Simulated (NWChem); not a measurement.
# SiS (SMILES [Si-]#[S+]): a chain of runs

Aim: a structure relaxation (ACM/2ZaPa-NR), then the harmonic vibrations (ACM/2ZaPa-NR), then energy and one-electron properties of SiS. 

Program for the calculation: NWChem 7.3.0.

3 further runs of the same task are left out: 2 that didn't finish, 1 set aside as unsound or not needed.

**The experiment to reproduce.**

From NIST CCCBDB, for the gas: dipole moment 1.73 D.

How close the calculation comes is told below.

## Step 1: The system as given

SiS: 2 atoms, total charge 0, spin state singlet. SMILES: `[Si-]#[S+]`. All atoms were displaced at random from a relaxed shape. The run starts from this shape.

Bond lengths: Si1–S2 1.897 Å.

## Step 2: A geometry optimisation at ACM/2ZaPa-NR (density fitting with ahlrichs coulomb fitting, trust 0.2) (run 1)

Contents of ssi.xyz:

```xyz
2
SSi ACM
Si    -0.040478     0.052548     0.070829
S      0.038897    -0.006537     1.965657
```

Contents of ssi.nw:

```
start ssi
title "SSi ACM"
memory stack 880 mb heap 220 mb global 1100 mb

geometry units angstrom noautosym
  load ssi.xyz
end

basis spherical
  * library 2ZaPa-NR
end

basis "cd basis" spherical
  * library "ahlrichs coulomb fitting"
end

dft
  xc acm
  grid fine
  mulliken
  noprint "final vectors analysis"
end

driver
  maxiter 50
  trust 0.2
end

task dft optimize
```

The run is started by

```sh
$ nwchem ssi.nw > ssi.out
```

What it wrote:

```text
[...]
          Wavefunction type:  closed shell.
          No. of atoms     :     2
          No. of electrons :    30
[...]
          Charge           :     0
          Spin multiplicity:     1
[...]
          AO basis - number of functions:    54
[...]
              XC Information
              --------------
          Adiabatic Connection Method XC Potential
                     Hartree-Fock (Exact) Exchange  0.200
                        Slater Exchange Functional  0.800 local
                    Becke 1988 Exchange Functional  0.720 non-local
                      VWN V Correlation Functional  1.000 local
                Perdew 1991 Correlation Functional  0.810 non-local
[...]
 d= 0,ls=0.0,diis     1   -687.5894625010 -7.50D+02  5.41D-02  2.60D-01     2.7
[...]
         Total DFT energy =     -687.636935895087
[...]
  wavefunction    = closed shell
[...]
@    0    -687.63693590  0.0D+00  0.02711  0.02711  0.00000  0.00000     21.3
[...]
         Total DFT energy =     -687.637733190786
[...]
@    1    -687.63794138 -1.0D-03  0.00136  0.00136  0.02092  0.03618     49.7
[...]
         Total DFT energy =     -687.637944213331
[...]
         Total DFT energy =   -687.637944213331
[...]
@    2    -687.63794421 -2.8D-06  0.00012  0.00012  0.00110  0.00191     67.0
[...]
 d= 0,ls=0.0,diis     2   -687.6379442345 -4.34D-09  4.05D-06  9.23D-09    70.4
         Total DFT energy =     -687.637944234493
      One electron energy =    -1073.048105530066
           Coulomb energy =      370.745583899145
    Exchange-Corr. energy =      -46.500140246423
 Nuclear repulsion energy =       61.164717642851
[...]
      Total Density - Mulliken Population Analysis
     ---------------------------------------------
    Atom       Charge   Shell Charges
 -----------   ------   -------------------------------------------------------
    1 Si  14    13.81   2.00  2.00  2.02  0.07 -0.15  5.99  2.36  0.00 -0.62  0.01  0.14
    2 S   16    16.19   2.00  2.00  1.96  0.01 -0.09  5.99  4.61  0.03 -0.37  0.00  0.04
[...]
         Total DFT energy =   -687.637944234493
[...]
                         DFT ENERGY GRADIENTS
    atom               coordinates                        gradient
                 x          y          z           x          y          z
   1 Si     -0.081602   0.060743  -1.947986   -0.000000   0.000000  -0.000008
   2 S       0.071602  -0.053299   1.709272    0.000000  -0.000000   0.000008
[...]
@    3    -687.63794423 -2.1D-08  0.00001  0.00001  0.00011  0.00018     80.0
[...]
      Optimization converged
[...]
@    3    -687.63794423 -2.1D-08  0.00001  0.00001  0.00011  0.00018     80.0
[...]
```

Wall time 81 s (1 thread of Intel Xeon Platinum 8259CL at 2.50GHz (Skylake/Cascade Lake), shared host); peak memory 0.12 GiB.

The path in brief:

| step | energy from the first frame kept (eV) |
| --- | --- |
| 0 | 0.0000 |
| 1 | -0.0274 |
| 2 | -0.0274 |
| 3 | -0.0274 |

After the run. Bond lengths: Si1–S2 1.938 Å.

## Step 3: Vibrational wavenumbers at ACM/2ZaPa-NR (density fitting with ahlrichs coulomb fitting) (run 2)

Contents of ssi.nw:

```
start ssi
memory total 2200 mb
charge 0

geometry
  Si   -0.043182    0.032144   -1.030830
  S     0.037890   -0.028205    0.904508
end

basis spherical
  * library 2ZaPa-NR
end

basis "cd basis" spherical
  * library "ahlrichs coulomb fitting"
end

dft
  xc acm
  grid fine
  mulliken
  print low
end

freq
  temp 1 310
end

task dft freq
```

The run is started by

```sh
$ nwchem ssi.nw > ssi.out
```

What it wrote:

```text
Northwest Computational Chemistry Package (NWChem) 7.3.0
             --------------------------------------------------------

           Job information
           ---------------

    nwchem branch   = 7.3.0
    use scalapack   = T
    input           = ssi.nw
    prefix          = ssi.
    data base       = ./ssi.db
    status          = startup
    nproc           =        1

           Memory information
           ------------------

    heap     =     72089600 doubles =      550.0 Mbytes
    stack    =     72089597 doubles =      550.0 Mbytes
    global   =    144179200 doubles =     1100.0 Mbytes (distinct from heap & stack)
    total    =    288358397 doubles =     2200.0 Mbytes
    verify   = yes
    hardfail = no

           Directory information
           ---------------------

  0 permanent = .
  0 scratch   = .

                                NWChem Input Module
                                -------------------

 Scaling coordinates for geometry "geometry" by  1.889725989
 (inverse scale =  0.529177249)

[... 27 lines left out ...]
            Nuclear Dipole moment (a.u.)
[... 128 lines left out ...]
           Coulomb energy =      370.745972453176
[... 69 lines left out ...]
         Total DFT energy =     -687.637944222534
[... 3 lines left out ...]
 Nuclear repulsion energy =       61.164488771560
[... 60 lines left out ...]
           Coulomb energy =      370.746098453532
[... 60 lines left out ...]
         Total DFT energy =     -687.637944229535
[... 3 lines left out ...]
 Nuclear repulsion energy =       61.164488771560
[... 60 lines left out ...]
           Coulomb energy =      370.746098501863
[... 62 lines left out ...]
         Total DFT energy =     -687.637927950111
[... 3 lines left out ...]
 Nuclear repulsion energy =       61.332188486055
[... 3 lines left out ...]
     Total iterative time =      7.4s

     ---------------------------------------------
      Total Density - Mulliken Population Analysis
     ---------------------------------------------

    Atom       Charge   Shell Charges
 -----------   ------   -------------------------------------------------------
    1 Si  14    13.82   2.00  2.00  2.02  0.07 -0.15  5.99  2.36  0.00 -0.63  0.01  0.14
    2 S   16    16.18   2.00  2.00  1.96  0.01 -0.09  5.99  4.62  0.03 -0.38  0.00  0.04

     -------------------------------------------
      Total Density - Lowdin Population Analysis
     -------------------------------------------

    Atom       Charge   Shell Charges
 -----------   ------   -------------------------------------------------------
    1 Si  14    13.72   2.00  1.99  0.96  0.15  0.55  5.94  1.39  0.06  0.47  0.01  0.21
    2 S   16    16.28   2.00  1.99  1.00  0.16  0.57  5.95  3.08  0.21  1.25  0.00  0.06
  int_init: cando_txs set to always be  F
  intd_init: cando_txs set to always be  F

                         DFT ENERGY GRADIENTS

    atom               coordinates                        gradient
                 x          y          z           x          y          z
   1 Si      0.000000   0.000000  -1.943196   -0.000000   0.000000   0.003269
   2 S       0.000000   0.000000   1.709046    0.000000   0.000000   0.000000

                                 NWChem DFT Module
                                 -----------------
```

Wall time 84 s (1 thread of Intel Xeon Platinum 8259CL at 2.50GHz (Skylake/Cascade Lake), shared host).

The run was cut off at its time limit.

## Step 4: The charge distribution at ACM/2ZaPa-NR (density fitting with ahlrichs coulomb fitting) (run 3)

Contents of ssi.nw:

```
echo
start ssi
memory 2200 mb

geometry noautosym
   Si      -0.043182       0.032144      -1.030830
   S        0.037890      -0.028205       0.904508
end

basis spherical
   Si library 2ZaPa-NR
   S library 2ZaPa-NR
end

basis "cd basis" spherical
   Si library "ahlrichs coulomb fitting"
   S library "ahlrichs coulomb fitting"
end

dft
   xc acm
   grid fine
   mulliken
end

property
   dipole
   mulliken
   quadrupole
   moldenfile
   molden_norm janpa
end

task dft property
```

The run is started by

```sh
$ nwchem ssi.nw > ssi.out
```

What it wrote:

```text
[...]
          Wavefunction type:  closed shell.
          No. of atoms     :     2
          No. of electrons :    30
[...]
          Charge           :     0
          Spin multiplicity:     1
[...]
          AO basis - number of functions:    54
[...]
              XC Information
              --------------
          Adiabatic Connection Method XC Potential
                     Hartree-Fock (Exact) Exchange  0.200
                        Slater Exchange Functional  0.800 local
                    Becke 1988 Exchange Functional  0.720 non-local
                      VWN V Correlation Functional  1.000 local
                Perdew 1991 Correlation Functional  0.810 non-local
[...]
 d= 0,ls=0.0,diis     1   -687.5839110318 -7.49D+02  5.95D-02  2.81D-01     2.7
[...]
 d= 0,ls=0.0,diis     7   -687.6379442373 -5.63D-08  2.41D-06  5.82D-09    11.6
         Total DFT energy =     -687.637944237323
      One electron energy =    -1073.048469041571
           Coulomb energy =      370.745971762898
    Exchange-Corr. energy =      -46.500163750999
 Nuclear repulsion energy =       61.164716792350
[...]
      Total Density - Mulliken Population Analysis
     ---------------------------------------------
    Atom       Charge   Shell Charges
 -----------   ------   -------------------------------------------------------
    1 Si  14    13.81   2.00  2.00  2.02  0.07 -0.15  5.99  2.36  0.00 -0.62  0.01  0.14
    2 S   16    16.19   2.00  2.00  1.96  0.01 -0.09  5.99  4.61  0.03 -0.37  0.00  0.04
[...]
   Dipole moment        1.8291403683 Debye(s)
             DMX       -0.0765190742 DMXEFC        0.0000000000
             DMY        0.0569598655 DMYEFC        0.0000000000
             DMZ       -1.8266512782 DMZEFC        0.0000000000
   -EFC- dipole         0.0000000000 DEBYE(S)
   Total dipole         1.8291403683 DEBYE(S)
[...]
```

It took 12 s on 1 thread of Intel Xeon Platinum 8259CL at 2.50GHz (Skylake/Cascade Lake), shared host; peak memory 0.12 GiB.

Atomic charges (e):

| atom | Mulliken | Löwdin |
| --- | --- | --- |
| Si1 | +0.186 | +0.280 |
| S2 | -0.186 | -0.280 |

## Step 5: Outcome

| quantity | value |
| --- | --- |
| run 1, ACM/2ZaPa-NR: total energy at the end | -687.63794 Eh |
| run 1, ACM/2ZaPa-NR: dipole moment | 1.83 D |
| run 1, ACM/2ZaPa-NR: bond length | 1.938 Å |
| run 3, ACM/2ZaPa-NR: HOMO energy | -7.92 eV |
| run 3, ACM/2ZaPa-NR: LUMO energy | -2.57 eV |
| run 3, ACM/2ZaPa-NR: HOMO–LUMO gap | 5.35 eV |
| run 2, ACM/2ZaPa-NR | no result (timeout) |

**Reading.** The optimisation (run 1, ACM/2ZaPa-NR) took 4 steps and changed the energy by -0.027 eV. At ACM/2ZaPa-NR: Experiment gives 1.73 D for the dipole moment (NIST CCCBDB), so the computed value is 0.10 D (6 %) too high. 1 of the 3 runs did not end normally.
